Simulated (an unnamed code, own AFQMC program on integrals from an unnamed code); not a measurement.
# AlCCl (triplet): AFQMC on the coupled-cluster ladder at angle Al1–C2–Cl3 = 155.1°, cc-pVDZ, part 2 of 2

unnamed code, Gaussian basis, and an in-house AFQMC program on its integrals; all values are calculated; cc-pVDZ, frozen cores.

**10. Phaseless AFQMC, CISD trial on UHF**

It reads the integrals that the CCSD(T) run on this determinant wrote.

On the command line:

```console
$ afqmc ham --method phaseless --trial cisd --walkers 60 --populations 1 --least-time 40 --time-step 0.005 --steps-per-block 50 --equilibration-blocks 28 --max-blocks 300 --target-error 0.00045 --factor-cut 1e-05 --start spin_pure --seed 962 --release-times 0.24,0.51,0.99,1.62,2.4 --release-step 0.03 --release-every 4 --taylor-order 6
```

Log:

```text
orbitals 39  electrons 8 6  factors 290 of 511
reference energy -739.19880076 Eh
CCSD correlation -0.30020601 Eh in 16 cycles, weight of the determinant in the CISD state 0.8087
energy of the start -739.485335 Eh
 block  time / (1/Eh)  mean weight  energy / Eh
     1     0.250  0.9974  -739.485663
     2     0.500  0.9986  -739.490357
     3     0.750  0.9982  -739.493793
     4     1.000  1.0001  -739.498405
     5     1.250  0.9998  -739.505189
     6     1.500  0.9982  -739.509669
     7     1.750  1.0032  -739.508951
     8     2.000  0.9999  -739.507519
     9     2.250  0.9968  -739.506674
    10     2.500  1.0007  -739.506370
    17     4.250  1.0003  -739.512644
    25     6.250  1.0014  -739.520111
    33     8.250  1.0005  -739.507050
    41    10.250  1.0004  -739.509326
    49    12.250  0.9996  -739.516874
    57    14.250  1.0001  -739.514104
    65    16.250  0.9984  -739.511998
    73    18.250  1.0000  -739.509588
    81    20.250  1.0015  -739.507312
    89    22.250  0.9989  -739.507470
    97    24.250  1.0004  -739.511051
   105    26.250  1.0018  -739.500181
   113    28.250  1.0009  -739.509351
   121    30.250  1.0030  -739.516537
   129    32.250  1.0005  -739.500961
   137    34.250  1.0003  -739.509900
   145    36.250  0.9993  -739.516167
   153    38.250  0.9997  -739.506931
   161    40.250  1.0024  -739.509113
   169    42.250  0.9996  -739.507969
   177    44.250  0.9977  -739.526160
   185    46.250  0.9991  -739.505298
   193    48.250  1.0009  -739.508503
   201    50.250  1.0000  -739.495931
   209    52.250  1.0012  -739.511727
   217    54.250  1.0017  -739.512071
   225    56.250  0.9997  -739.496571
   233    58.250  0.9988  -739.512868
   241    60.250  1.0009  -739.519169
   249    62.250  1.0002  -739.501179
   257    64.250  1.0013  -739.506282
   265    66.250  1.0015  -739.503838
   273    68.250  0.9996  -739.507903
   281    70.250  1.0037  -739.508830
   289    72.250  0.9981  -739.523053
   297    74.250  1.0013  -739.513764
   305    76.250  1.0021  -739.507702
   313    78.250  1.0026  -739.510169
   321    80.250  1.0012  -739.502792
blocks merged  error / Eh  count
     1  0.000345  300
     2  0.000418  150
     4  0.000506  75
     8  0.000574  37
    16  0.000680  18
    32  0.000785  9
released: time / (1/Eh)  energy / Eh  error  mean overlap
  0.24  -739.508195  0.000664  1.0073
  0.51  -739.509520  0.000546  1.0058
  0.99  -739.511140  0.000673  0.9906
  1.62  -739.511066  0.000731  1.0094
  2.40  -739.509727  0.001169  1.0384
energy -739.508688 +/- 0.000680 Eh
```

Energy -20123.0565 ± 0.0185 eV. The run doesn't count as converged. Caveats: constraint bias not in the error; halves of the run differ; error above the target.

**11. CCSD(T) on ROHF**

Contents of in.yaml:

```yaml
crystal:
  periodic: [false, false, false]
  atoms:
    - {symbol: Al, position_ang: [0.161319, 0.000000, 1.801826]}
    - {symbol: C, position_ang: [-0.258025, 0.000000, -0.097555]}
    - {symbol: Cl, position_ang: [0.096705, 0.000000, -1.704271]}
basis:
  gaussian: {orbitals: cc-pVDZ}
magnetization: {spin_polarized: false, initial_magnetization: 2}
correlation: {method: ccsd_t, electrons: outside_noble_gas, hamiltonian_folder: ham}
```

On the command line:

```console
$ dft run in.yaml --threads 1 --pin off --events-out ev --progress --plain --max-ram 1843MiB
```

Log, shortened:

```text
Functional definition: HF
  name "HF"
  cite "Fock, Z. Phys. 61, 126 (1930) doi:10.1007/BF01340294"
  parent pbe
[...]
511 factors; integrals over basis functions are off by at most 1.4e-3 eV
[...]
mean field -20114.33611939 eV, -739.1882184008 hartree, gradient 8.1e-6 eV, S^2 2.000000; 6 other end points of the search recorded, 0 dependent functions left out
[...]
determinant -20114.33611939 eV, -739.1882184008 hartree, with singles and doubles -20122.78537408 eV, -739.4987227834 hartree
determinant -20111.81021754 eV, -739.0953932201 hartree, with singles and doubles -20120.76115977 eV, -739.4243342798 hartree
11 core orbitals not correlated: weight in the atoms' cores, before any rotation towards them, 1.000 or more for the frozen orbitals, at most 0.000 for the correlated occupied ones
reference -20114.33611939 eV, -739.1882184008 hartree; 8, 6 occupied and 31, 33 virtual orbitals, 511 factors
second order -7.30120481 eV of doubles, -0.12928987 eV of singles
cycle   1  -8.44982605 eV  change   -5.7e-4 eV  update   3.6e-3
[...]
cycle   9  -8.45289644 eV  change    2.0e-6 eV  update   1.0e-5
perturbative correction -0.26522862 eV, -0.0097469721 hartree
Total energy: -20123.05424445 eV, -739.5086035876 hartree
```

Wall time 3 s (1 thread of Intel Xeon 6975P-C (Granite Rapids), shared host); peak memory 0.31 GiB.

From the report: correlation -8.7181 eV; T1 0.035; largest double amplitude 0.09.

This run also writes the integrals to the folder ham.

**12. CCSDT(Q) on ROHF**

Edit in.yaml of step 11 so:

```diff
@@ -9,2 +9,2 @@
 magnetization: {spin_polarized: false, initial_magnetization: 2}
-correlation: {method: ccsd_t, electrons: outside_noble_gas, hamiltonian_folder: ham}
+correlation: {method: ccsdt_q, electrons: outside_noble_gas}
```

The command is unchanged.

Log, shortened:

```text
Functional definition: HF
  name "HF"
  cite "Fock, Z. Phys. 61, 126 (1930) doi:10.1007/BF01340294"
  parent pbe
[...]
946 factors; integrals over basis functions are off by at most 1.2e-7 eV
[...]
mean field -20114.33619705 eV, -739.1882212550 hartree, gradient 8.1e-6 eV, S^2 2.000000; 6 other end points of the search recorded, 0 dependent functions left out
[...]
determinant -20114.33619705 eV, -739.1882212550 hartree, with singles and doubles -20122.78547598 eV, -739.4987265282 hartree
determinant -20111.81029802 eV, -739.0953961774 hartree, with singles and doubles -20120.76125325 eV, -739.4243377151 hartree
11 core orbitals not correlated: weight in the atoms' cores, before any rotation towards them, 1.000 or more for the frozen orbitals, at most 0.000 for the correlated occupied ones
reference -20114.33619705 eV, -739.1882212550 hartree; 8, 6 occupied and 31, 33 virtual orbitals, 946 factors
second order -7.30123751 eV of doubles, -0.12928974 eV of singles
cycle   1  -8.04762901 eV  change   -6.1e-1 eV  update   1.1e-1
[...]
cycle  24  -8.75747446 eV  change   -1.4e-7 eV  update   1.1e-6
perturbative correction -0.02000944 eV, -0.0007353335 hartree
Total energy: -20123.11368095 eV, -739.5107878387 hartree
```

Wall time 33 s (1 thread of Intel Xeon 6975P-C (Granite Rapids), shared host); peak memory 0.74 GiB.

From the report: correlation -8.7775 eV; T1 0.038; largest double amplitude 0.10.

**13. Phaseless AFQMC, CISD trial on ROHF**

It reads the integrals that the CCSD(T) run on this determinant wrote.

On the command line:

```console
$ afqmc ham --method phaseless --trial cisd --walkers 60 --populations 1 --least-time 40 --time-step 0.005 --steps-per-block 50 --equilibration-blocks 28 --max-blocks 300 --target-error 0.00045 --factor-cut 1e-05 --start spin_pure --seed 962 --release-times 0.24,0.51,0.99,1.62,2.4 --release-step 0.03 --release-every 4 --taylor-order 6
```

Log:

```text
orbitals 39  electrons 8 6  factors 290 of 511
reference energy -739.18821840 Eh
CCSD correlation -0.31063817 Eh in 16 cycles, weight of the determinant in the CISD state 0.8199
energy of the start -739.498855 Eh
 block  time / (1/Eh)  mean weight  energy / Eh
     1     0.250  0.9974  -739.491898
     2     0.500  0.9991  -739.493640
     3     0.750  0.9985  -739.496897
     4     1.000  0.9991  -739.498367
     5     1.250  1.0008  -739.504557
     6     1.500  0.9976  -739.503867
     7     1.750  1.0032  -739.504654
     8     2.000  0.9996  -739.501490
     9     2.250  0.9964  -739.506636
    10     2.500  1.0012  -739.507316
    17     4.250  1.0002  -739.512090
    25     6.250  1.0009  -739.514519
    33     8.250  1.0010  -739.502425
    41    10.250  1.0003  -739.502531
    49    12.250  1.0002  -739.513211
    57    14.250  1.0003  -739.512040
    65    16.250  0.9981  -739.511126
    73    18.250  0.9992  -739.515137
    81    20.250  1.0013  -739.508573
    89    22.250  0.9989  -739.511852
    97    24.250  0.9988  -739.514611
   105    26.250  1.0018  -739.502019
   113    28.250  1.0005  -739.501588
   121    30.250  1.0033  -739.510864
   129    32.250  1.0000  -739.496932
   137    34.250  1.0002  -739.514871
   145    36.250  0.9986  -739.506765
   153    38.250  0.9996  -739.506089
   161    40.250  1.0017  -739.509696
   169    42.250  0.9992  -739.502915
   177    44.250  0.9977  -739.511893
   185    46.250  0.9983  -739.506752
   193    48.250  1.0010  -739.499420
   201    50.250  1.0000  -739.503848
   209    52.250  1.0019  -739.515141
   217    54.250  1.0010  -739.504797
   225    56.250  0.9991  -739.504521
   233    58.250  0.9981  -739.512700
   241    60.250  1.0003  -739.523321
   249    62.250  1.0002  -739.504643
   257    64.250  1.0007  -739.503788
   265    66.250  1.0005  -739.509280
   273    68.250  0.9994  -739.512590
   281    70.250  1.0014  -739.511227
   289    72.250  0.9978  -739.523172
   297    74.250  1.0009  -739.526282
   305    76.250  1.0020  -739.507026
   313    78.250  1.0026  -739.514589
   321    80.250  1.0012  -739.499961
blocks merged  error / Eh  count
     1  0.000368  300
     2  0.000453  150
     4  0.000547  75
     8  0.000624  37
    16  0.000684  18
    32  0.000758  9
released: time / (1/Eh)  energy / Eh  error  mean overlap
  0.24  -739.508481  0.000643  1.0094
  0.51  -739.509710  0.000675  1.0083
  0.99  -739.511072  0.000618  0.9992
  1.62  -739.510337  0.000830  1.0128
  2.40  -739.510006  0.001009  1.0236
energy -739.508776 +/- 0.000684 Eh
```

Energy -20123.0589 ± 0.0186 eV. Caveats: constraint bias not in the error; error above the target.

**14. AFQMC on the ladder**

On the ROHF determinant, counted from CCSDT(Q) (a yardstick, not exact):

| level | energy (eV) | from CCSDT(Q) (kJ/mol) | statistical error (kJ/mol) |
| --- | --- | --- | --- |
| HF | -20114.3361 | +846.9 |  |
| MP2 | -20121.7666 | +130.0 |  |
| CCSD | -20122.7890 | +31.3 |  |
| CCSD(T) | -20123.0542 | +5.7 |  |
| CCSDT(Q) | -20123.1137 | 0.0 |  |
| Phaseless AFQMC, CISD trial, step 0.005, 60 walkers | -20123.0589 | +5.3 | 1.8 |

The functionals' totals stand on their own zeros and serve differences with other points: PBE -20143.013 eV; r2SCAN -20150.940 eV; PBE0 -20144.647 eV; B3LYP -20154.044 eV; wB97M-V -20151.815 eV; B2PLYP -20144.780 eV.

**15. Summary of results**

This closing draws on all 2 parts.

```
                                         quantity              value
                    CCSD(T) on ROHF from CCSDT(Q)        +5.7 kJ/mol
Phaseless AFQMC, CISD trial on ROHF from CCSDT(Q)  +5.3 ± 1.8 kJ/mol
```

**Reading.** On ROHF the phaseless walk with the CISD trial lies +5.3 kJ/mol from CCSDT(Q), within three error bars. Error bars are statistical and leave out the constraint, the time step and what remains of the start.
